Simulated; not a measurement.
**CH₇BSi: single points with varied inputs**

How do the results and run time of CH₇BSi respond when the settings are drawn wide?

Method: the settings change from run to run; program: unnamed code, Gaussian basis.

**1. The geometry**

The geometry comes from an earlier relaxation with PBE0-D4 in a triple-zeta def2 set; it is a stationary point, not always the lowest conformer.

SMILES `CB[SiH3]`, 10 atoms, charge 0, spin multiplicity 1.

Atoms are counted from 1 here; the program's logs count them from 0.

Bond lengths: C1–B2 1.550 Å, C1–H4 1.106 Å, C1–H5 1.092 Å, C1–H6 1.091 Å, B2–Si3 2.018 Å, B2–H7 1.201 Å, Si3–H8 1.491 Å, Si3–H9 1.491 Å, Si3–H10 1.494 Å. Angles: B2–C1–H4 102.7°, B2–C1–H5 114.9°, B2–C1–H6 116.2°, H4–C1–H5 105.3°, H4–C1–H6 106.0°, H5–C1–H6 110.4°, C1–B2–Si3 124.4°, C1–B2–H7 118.6°, Si3–B2–H7 117.0°, B2–Si3–H8 111.7°, B2–Si3–H9 114.0°, B2–Si3–H10 107.9°, H8–Si3–H9 108.2°, H8–Si3–H10 107.1°, H9–Si3–H10 107.6°.

As a file:

```
C    -1.0879    0.9750   -0.5769
B     0.1120    0.0003   -0.6899
Si    1.0141   -0.8831    0.8848
H    -1.9584    0.3075   -0.7162
H    -1.1579    1.7122   -1.3800
H    -1.2286    1.4541    0.3934
H     0.5168   -0.2882   -1.7837
H     1.1542   -2.3541    0.6855
H     0.3249   -0.6542    2.1867
H     2.3937   -0.3208    0.9993
```

**2. revPBE/6-31G***

Set apart from the defaults: atoms shaken by 0.08 Å, a point charge of 2.00 e beside it.

in.yaml reads:

```yaml
crystal:
  periodic: [false, false, false]
  atoms:
    - {symbol: C, position_ang: [-1.158317, 1.048858, -0.673677]}
    - {symbol: B, position_ang: [0.146032, 0.101779, -0.833395]}
    - {symbol: Si, position_ang: [1.028475, -0.952390, 0.814018]}
    - {symbol: H, position_ang: [-1.910386, 0.452700, -0.751818]}
    - {symbol: H, position_ang: [-1.281267, 1.776561, -1.417921]}
    - {symbol: H, position_ang: [-1.144902, 1.422607, 0.356581]}
    - {symbol: H, position_ang: [0.373493, -0.382743, -1.772106]}
    - {symbol: H, position_ang: [1.046717, -2.361210, 0.625371]}
    - {symbol: H, position_ang: [0.481888, -0.672154, 2.179145]}
    - {symbol: H, position_ang: [2.442591, -0.215432, 0.795405]}
basis:
  gaussian: {orbitals: "6-31G*", point_charges: [{charge: 2.00, position_ang: [6.556, -0.938, 0.932]}]}
hamiltonian: {xc: {name: revPBE}}
```

Launch:

```sh
dft run in.yaml --threads 2 --pin off --events-out ev --progress --plain --max-ram 32768MiB --backend cpu
```

Output:

```text
Functional definition: revPBE
  name "revPBE"
  cite "Zhang & Yang, Phys. Rev. Lett. 80, 890 (1998) doi:10.1103/PhysRevLett.80.890"
  cite "Perdew, Burke & Ernzerhof, Phys. Rev. Lett. 77, 3865 (1996) doi:10.1103/PhysRevLett.77.3865"
  parameter kappa = 1.245
  parameter beta = 0.06672455060314922
  exchange = pbe_x(kappa = kappa, mu = beta*pi^2/3)
  correlation = pbe_c(beta = beta)
830 factors; their error is unknown
mean field evaluation 1: about -9695.3088 eV, gradient 4.6e1 eV
mean field evaluation 2: about -9690.3526 eV, gradient 6.0e1 eV
mean field evaluation 4: about -9700.6710 eV, gradient 1.9e0 eV
mean field evaluation 8: about -9700.6843 eV, gradient 2.0e-2 eV
mean field evaluation 16: about -9700.6144 eV, gradient 3.1e-5 eV
mean field -9700.61438222 eV, -356.4910032338 hartree, gradient 3.1e-5 eV, S^2 0.000000; 0 other end points of the search recorded, 0 dependent functions left out
reference -9700.61442204 eV, -356.4910046974 hartree; 16, 16 occupied and 47, 47 virtual orbitals, 830 factors
Total energy: -9700.61442204 eV, -356.4910046974 hartree
```

Wall time 1.1 s (2 threads, shared host).

**3. B97M-V/STO-3G**

in.yaml reads:

```yaml
crystal:
  periodic: [false, false, false]
  atoms:
    - {symbol: C, position_ang: [-1.087858, 0.974956, -0.576913]}
    - {symbol: B, position_ang: [0.112022, 0.000328, -0.689947]}
    - {symbol: Si, position_ang: [1.014128, -0.883143, 0.884833]}
    - {symbol: H, position_ang: [-1.958392, 0.307457, -0.716175]}
    - {symbol: H, position_ang: [-1.157861, 1.712226, -1.379982]}
    - {symbol: H, position_ang: [-1.228599, 1.454133, 0.393409]}
    - {symbol: H, position_ang: [0.516787, -0.288162, -1.783731]}
    - {symbol: H, position_ang: [1.154229, -2.354129, 0.685516]}
    - {symbol: H, position_ang: [0.324945, -0.654189, 2.186687]}
    - {symbol: H, position_ang: [2.393701, -0.320777, 0.999304]}
basis:
  gaussian: {orbitals: STO-3G}
hamiltonian: {xc: {name: B97M-V}}
output: {forces: true}
```

The command is unchanged.

Output:

```text
Functional definition: B97M-V
  name "B97M-V"
  cite "Mardirossian & Head-Gordon, J. Chem. Phys. 142, 074111 (2015) doi:10.1063/1.4907719"
  cite "Becke, J. Chem. Phys. 107, 8554 (1997) doi:10.1063/1.475007"
  cite "Vydrov & Van Voorhis, J. Chem. Phys. 133, 244103 (2010) doi:10.1063/1.3521275"
  # Of w^i u^j: cxij and so on, Table III.
  parameter cx00 = 1.000
  parameter cx01 = 1.308
  parameter cx02 = 1.901
  parameter cx10 = 0.416
  parameter cx11 = 3.070
  parameter css00 = 1.000
  parameter css02 = -1.855
  parameter css10 = -5.668
  parameter css32 = -20.497
  parameter css42 = -20.364
  parameter cos00 = 1.000
  parameter cos01 = 1.573
  parameter cos03 = -6.298
  parameter cos10 = 2.535
  parameter cos32 = -6.427
  parameter b = 6.0
  parameter c = 0.01
  gx(w, u) = cx00 + cx01*u + cx02*u^2 + (cx10 + cx11*u)*w
  gss(w, u) = css00 + css02*u^2 + css10*w + (css32*w^3 + css42*w^4)*u^2
  gos(w, u) = cos00 + cos01*u + cos03*u^3 + cos10*w + cos32*w^3*u^2
  exchange = spin_sum(e_x_unif_s*gx(b97_w, b97_u_x))
  correlation = spin_sum(e_c_pw_mod_same_spin*gss(b97_w, b97_u_same))
      + integral(e_c_pw_mod_opposite_spin*gos(b97_w_opposite, b97_u_opposite)) + vv10(b, c)
321 factors; integrals over basis functions are off by at most 1.0e-4 eV
mean field evaluation 1: about -9591.0296 eV, gradient 1.3e1 eV
mean field evaluation 2: about -9591.2388 eV, gradient 9.4e0 eV
mean field evaluation 4: about -9591.5733 eV, gradient 2.2e-1 eV
mean field evaluation 8: about -9591.4839 eV, gradient 1.4e-3 eV
mean field -9591.48394526 eV, -352.4805336470 hartree, gradient 4.1e-5 eV, S^2 0.000000; 0 other end points of the search recorded, 0 dependent functions left out
the calculation of the forces begins
reference -9591.48398141 eV, -352.4805349754 hartree; 16, 16 occupied and 10, 10 virtual orbitals, 321 factors
Total energy: -9591.48398141 eV, -352.4805349754 hartree
Atom 0 at    -1.087858     0.974956    -0.576913 Å, force    -0.287757    -0.293691    -0.081288 eV/Å
Atom 1 at     0.112022     0.000328    -0.689947 Å, force     0.992704    -0.681585     0.188560 eV/Å
Atom 2 at     1.014128    -0.883143     0.884833 Å, force     0.146086     0.038437     0.029805 eV/Å
Atom 3 at    -1.958392     0.307457    -0.716175 Å, force    -0.078316     0.097653     0.018089 eV/Å
Atom 4 at    -1.157861     1.712226    -1.379982 Å, force     0.052996     0.110482     0.011734 eV/Å
Atom 5 at    -1.228599     1.454133     0.393409 Å, force     0.043263     0.107853     0.030527 eV/Å
Atom 6 at     0.516787    -0.288162    -1.783731 Å, force    -0.293158     0.199911     0.600073 eV/Å
Atom 7 at     1.154229    -2.354129     0.685516 Å, force    -0.097053     1.034133     0.163346 eV/Å
Atom 8 at     0.324945    -0.654189     2.186687 Å, force     0.496432    -0.174868    -0.930899 eV/Å
Atom 9 at     2.393701    -0.320777     0.999304 Å, force    -0.975195    -0.438325    -0.029948 eV/Å
Dipole moment:    -0.165865     0.083496    -0.049126 e Å
```

It took 4.1 s on 2 threads, shared host.

Largest force 1.219 eV/Å, dipole 0.92 D.

**4. RPA/STO-3G**

Set apart from the defaults: a grid of angular degree 23, correlated electrons set to outside_noble_gas.

in.yaml, as its differences from that of step 3:

```diff
@@ -14,4 +14,4 @@
 basis:
-  gaussian: {orbitals: STO-3G}
-hamiltonian: {xc: {name: B97M-V}}
-output: {forces: true}
+  gaussian: {orbitals: STO-3G, final_grid: {core_spheres: 8, valence_spheres: 7, degree: 23}}
+hamiltonian: {xc: {name: HF}}
+correlation: {method: rpa, electrons: outside_noble_gas}
```

Same command.

Output:

```text
Functional definition: HF
  name "HF"
  cite "Fock, Z. Phys. 61, 126 (1930) doi:10.1007/BF01340294"
  parent pbe
  exchange = exact_x
  correlation = 0
321 factors; integrals over basis functions are off by at most 1.0e-4 eV
mean field evaluation 1: about -9562.1442 eV, gradient 1.3e1 eV
mean field evaluation 2: about -9562.2158 eV, gradient 1.3e1 eV
mean field evaluation 4: about -9563.0849 eV, gradient 4.3e-1 eV
mean field evaluation 8: about -9563.0854 eV, gradient 2.0e-6 eV
mean field -9563.08544513 eV, -351.4369080163 hartree, gradient 9.3e-7 eV, S^2 0.000000; 0 other end points of the search recorded, 0 dependent functions left out
7 core orbitals not correlated: weight in the atoms' cores, before any rotation towards them, 1.000 or more for the frozen orbitals, at most 0.000 for the correlated occupied ones
reference -9563.08544513 eV, -351.4369080163 hartree; 9, 9 occupied and 10, 10 virtual orbitals, 321 factors
Total energy: -9568.04564728 eV, -351.6191920832 hartree
```

Wall time 0.53 s (2 threads, shared host).

**5. wB97X/def2-TZVPP**

Set apart from the defaults: high accuracy, the search for lower states set to off.

in.yaml, as its differences from that of step 4:

```diff
@@ -14,4 +14,5 @@
 basis:
-  gaussian: {orbitals: STO-3G, final_grid: {core_spheres: 8, valence_spheres: 7, degree: 23}}
-hamiltonian: {xc: {name: HF}}
-correlation: {method: rpa, electrons: outside_noble_gas}
+  gaussian: {orbitals: def2-TZVPP}
+hamiltonian: {xc: {name: wB97X}}
+accuracy: high
+scf: {lower_state_search: off}
```

Same command.

Output:

```text
Functional definition: wB97X
  name "wB97X"
  cite "Chai & Head-Gordon, J. Chem. Phys. 128, 084106 (2008) doi:10.1063/1.2834918"
  cite "Becke, J. Chem. Phys. 107, 8554 (1997) doi:10.1063/1.475007"
  parameter omega = 0.3/bohr
  parameter cx = 0.157706
  parameter cx1 = 0.726479
  parameter cx2 = 1.04760
  parameter cx3 = -5.70635
  parameter cx4 = 13.2794
  parameter css1 = -4.33879
  parameter css2 = 18.2308
  parameter css3 = -31.7430
  parameter css4 = 17.2901
  parameter cos1 = 2.37031
  parameter cos2 = -11.3995
  parameter cos3 = 6.58405
  parameter cos4 = -3.78132
  # The coefficients of nought are those of the uniform gas.
  exchange = spin_sum(e_x_unif_sr(omega)*poly(b97_u_x, 1 - cx, cx1, cx2, cx3, cx4)) + cx*exact_x_sr(omega)
      + exact_x_lr(omega)
  correlation = spin_sum(e_c_pw_same_spin*poly(b97_u_same, 1, css1, css2, css3, css4))
      + integral(e_c_pw_opposite_spin*poly(b97_u_opposite, 1, cos1, cos2, cos3, cos4))
these checks for a lower state are left out or cut short: stability, starts, cluster_reference, orbital_swaps, neighbouring_geometries, increment
3578 factors; integrals over basis functions are off by at most 3.8e-8 eV
488 factors; integrals over basis functions are off by at most 2.3e-9 eV
mean field evaluation 1: about -9701.9902 eV, gradient 3.3e1 eV
mean field evaluation 2: about -9703.4476 eV, gradient 2.3e1 eV
mean field evaluation 4: about -9704.6439 eV, gradient 3.7e-1 eV
mean field evaluation 8: about -9704.6428 eV, gradient 2.7e-2 eV
mean field evaluation 16: about -9704.6428 eV, gradient 2.2e-5 eV
mean field -9704.64284062 eV, -356.6390463497 hartree, gradient 7.2e-8 eV, S^2 0.000000; 0 other end points of the search recorded, 0 dependent functions left out
reference -9704.64283677 eV, -356.6390462083 hartree; 16, 16 occupied and 186, 186 virtual orbitals, 3578 factors
Total energy: -9704.64283677 eV, -356.6390462083 hartree
Checks for a lower state left out: stability, starts, cluster_reference, orbital_swaps, neighbouring_geometries, increment
```

Run time: 30 s. Hardware: 2 threads, shared host; peak memory 0.92 GiB.

**6. B3LYP5/6-31G**

Set apart from the defaults: multiplicity 3.

in.yaml, as its differences from that of step 5:

```diff
@@ -14,5 +14,5 @@
 basis:
-  gaussian: {orbitals: def2-TZVPP}
-hamiltonian: {xc: {name: wB97X}}
-accuracy: high
-scf: {lower_state_search: off}
+  gaussian: {orbitals: 6-31G}
+magnetization: {spin_polarized: true, initial_magnetization: 2}
+hamiltonian: {xc: {name: B3LYP5}}
+output: {forces: true}
```

Same command.

Output:

```text
Functional definition: B3LYP5
  name "B3LYP5"
  cite "Stephens, Devlin, Chabalowski & Frisch, J. Phys. Chem. 98, 11623 (1994) doi:10.1021/j100096a001"
  cite "Becke, Phys. Rev. A 38, 3098 (1988) doi:10.1103/PhysRevA.38.3098"
  cite "Lee, Yang & Parr, Phys. Rev. B 37, 785 (1988) doi:10.1103/PhysRevB.37.785"
  cite "Vosko, Wilk & Nusair, Can. J. Phys. 58, 1200 (1980) doi:10.1139/p80-159"
  parameter a0 = 0.2
  parameter ax = 0.72
  parameter ac = 0.81
  exchange = (1 - a0 - ax)*slater_x + ax*b88_x + a0*exact_x
  correlation = (1 - ac)*vwn5_c + ac*lyp_c
617 factors; integrals over basis functions are off by at most 2.2e-4 eV
mean field evaluation 1: about -9691.9264 eV, gradient 2.8e1 eV
mean field evaluation 2: about -9685.0420 eV, gradient 4.1e1 eV
mean field evaluation 4: about -9696.0001 eV, gradient 1.5e0 eV
mean field evaluation 8: about -9696.1541 eV, gradient 1.2e-1 eV
mean field evaluation 16: about -9696.1545 eV, gradient 3.4e-4 eV
mean field -9696.15446034 eV, -356.3271041280 hartree, gradient 6.4e-5 eV, S^2 2.003333; 2 other end points of the search recorded, 0 dependent functions left out
the calculation of the forces begins
reference -9696.15468977 eV, -356.3271125593 hartree; 17, 15 occupied and 28, 30 virtual orbitals, 617 factors
Total energy: -9696.15468977 eV, -356.3271125593 hartree
Atom 0 at    -1.087858     0.974956    -0.576913 Å, force    -1.077330    -1.152212     1.103639 eV/Å
Atom 1 at     0.112022     0.000328    -0.689947 Å, force    -0.773688     1.518554    -1.878230 eV/Å
Atom 2 at     1.014128    -0.883143     0.884833 Å, force     0.795608    -0.516568     0.495317 eV/Å
Atom 3 at    -1.958392     0.307457    -0.716175 Å, force    -0.393148     0.308347     0.119405 eV/Å
Atom 4 at    -1.157861     1.712226    -1.379982 Å, force     0.594180     0.359255    -0.128877 eV/Å
Atom 5 at    -1.228599     1.454133     0.393409 Å, force    -0.145848     0.447577     0.071190 eV/Å
Atom 6 at     0.516787    -0.288162    -1.783731 Å, force     0.985953    -0.991999     0.301124 eV/Å
Atom 7 at     1.154229    -2.354129     0.685516 Å, force    -0.001841    -0.336164    -0.160564 eV/Å
Atom 8 at     0.324945    -0.654189     2.186687 Å, force    -0.400027     0.250931     0.014071 eV/Å
Atom 9 at     2.393701    -0.320777     0.999304 Å, force     0.416141     0.112279     0.062926 eV/Å
Dipole moment:    -0.018499    -0.047219     0.206288 e Å
```

It took 3.5 s on 2 threads, shared host.

Largest force 2.536 eV/Å, dipole 1.02 D, ⟨S²⟩ 2.003.

(Continued in part 2 of 2.)
